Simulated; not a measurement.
**Property card for YRh5**

Theory: DFT PBEsol, scalar-relativistic, plane waves, PAW.

Plane waves to 420 eV, a k mesh through Γ of 12×12×8 on the computed 6-atom cell and Gaussian smearing (0.10 eV); no spin polarisation.

The structure is relaxed at this level of theory with its symmetry kept. Whether it is the stable form of this composition wasn't checked.

```xyz
6
Lattice="5.1516 0.0000 0.0000 -2.5758 4.4614 0.0000 0.0000 0.0000 4.2670" Properties=species:S:1:pos:R:3 pbc="T T T"
Y     0.0000    0.0000    0.0000
Rh    0.0000    2.9743    0.0000
Rh    2.5758    1.4871    0.0000
Rh    2.5758    0.0000    2.1335
Rh    1.2879    2.2307    2.1335
Rh   -1.2879    2.2307    2.1335
```

(1) Formation energy from the elements' standard states (uncorrected)?

(2) Density of states at the Fermi level?

(3) Löwdin character within 0.5 eV of the Fermi level?

(4) Bulk modulus?

(5) Its pressure derivative?

(6) Bader charges (e)?

## Answers

(1) -0.259 eV/atom.

(2) 7.36 states/eV per cell.

(3) Rh 4d 89 %.

(4) 203 GPa.

(5) 4.8.

(6) Y (1 in the cell) 1.74, Rh (2 in the cell) -0.39, Rh (3 in the cell) -0.32.

Run times: 11 of the runs behind this took 1.7 s to 2.5 min of wall time each (median 1.9 min), on 1 to 4 threads of Arm Neoverse V1 (where recorded). Some hosts were shared, and the program was a development build.
